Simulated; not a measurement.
Co₂Si in space group Pnma (No. 62; Co on 4c, Co on 4c, Si on 4c), DFT-PBEsol with PAW potentials, all energies at zero smearing, with the estimated change up to a 700 eV cutoff added, with one set of potentials and settings (totals compare only within such a set). Cell of 12 atoms (8 Co, 4 Si): -43236.406 eV.

| element | reference phase | E (eV/atom) |
|---|---|---|
| Co | P6_3/mmc, 2 atoms in the cell, spin-polarised | -5093.0002 |
| Si | Fd-3m, 2 atoms in the cell | -621.4938 |

Formation energy per atom, worked out: (-43236.406 − 8×(-5093.0002) − 4×(-621.4938))/12 = -0.536 eV/atom (-52 kJ per mol of atoms), at 0 K, without zero-point energy or fitted corrections.

Measured, for comparison: ΔH_f (eV/atom) -0.39 [room temperature; 298 K; as given in Amanda Wang, Ryan Kingsbury, Matthew McDermott et al., Scientific Reports (2021), doi:10.1038/s41598-021-94550-5] against -0.54. The calculation is for a static lattice.

The PBEsol relaxation kept the symmetry of its start. The final state is ferromagnetic, the only order run, not a proven ground state. The references are the lowest solids computed at this level, not always the standard phases.

Potentials: the earlier of the program's two PAW sets. The files were generated under PBE; for other functionals the program regenerates the frozen cores, and for LDA and PBEsol the local potential too.
